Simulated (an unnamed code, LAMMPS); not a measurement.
Bulk modulus of bcc V: levels of theory against measurement

Reference value: 161 GPa (measured, corrected for temperature and zero-point phonon effects, our sources range from 159 to 166; as tabulated in Levämäki et al. (2014), arXiv:1402.3671).

```csv
level (code),value (GPa),cell (Å³/atom),error (%)
ReaxFF V_O_C_H (LAMMPS),292,13.18,+81
LDA (unnamed code),209,12.53,+30
PBE (unnamed code),182,13.46,+13.0
PBEsol-D3(BJ) (unnamed code),211,12.40,+31
r²SCAN+rVV10 (unnamed code),197,13.17,+22
HSE06-D3(BJ) (unnamed code),237,12.28,+47
Hartree–Fock (unnamed code),260,13.56,+61
```

Closest of the ranked levels: PBE (+13.0 %). Among them ReaxFF V_O_C_H (+81 %) misses by most. Every ranked level misses the reference by more than 10 %. All 7 levels lie above the reference. The spread of the measured values (159 to 166 GPa) is far too small to explain these misses.

The crystal itself was run without spin with LDA, PBE, PBEsol-D3(BJ), r²SCAN+rVV10, HSE06-D3(BJ), Hartree–Fock; a magnetic state was not tried in these runs. Each level is taken at its own relaxed cell. Cutoffs and k meshes differ between the levels. The unnamed code's density-functional and Hartree–Fock values are scalar-relativistic unless marked +SOC, with PAW data made under PBE.

ReaxFF V_O_C_H is an empirical potential made for reactions on vanadium oxide catalysts; here it is used on the pure metal, away from its main purpose.

Differences are worked out from the printed values.

The unnamed code is a first-principles code.
